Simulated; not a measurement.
YN (rock salt, space group No. 225), PBE in a plane-wave PAW code, all energies at zero smearing, with the estimated change up to a 700 eV cutoff added, with one set of potentials and settings (totals compare only within such a set). Cell of 2 atoms (1 Y, 1 N): -4236.105 eV.

```csv
element,reference phase,E (eV/atom)
Y,"P6_3/mmc, 2 atoms in the cell",-3848.6897
N,"Pa-3, 8 atoms in the cell",-384.0342
```

Formation energy per atom, worked out: (-4236.105 − 1×(-3848.6897) − 1×(-384.0342))/2 = -1.691 eV/atom (-163 kJ per mol of atoms), at 0 K, without zero-point energy or fitted corrections.

Measured, for comparison: ΔH_f (eV/atom) -1.55 [room temperature; 298 K; as given in Rico Friedrich, Stefano Curtarolo, The Journal of Chemical Physics (2024), arXiv:2310.18187] against -1.69. The calculation is for a static lattice.

Space group Fm-3m (rock salt). The cell was relaxed with PBE under the symmetry of its start. The run is not spin-polarised. The references are the lowest solids computed at this level, not always the standard phases (solids in place of the gases).

Potentials: the earlier of the program's two PAW sets.
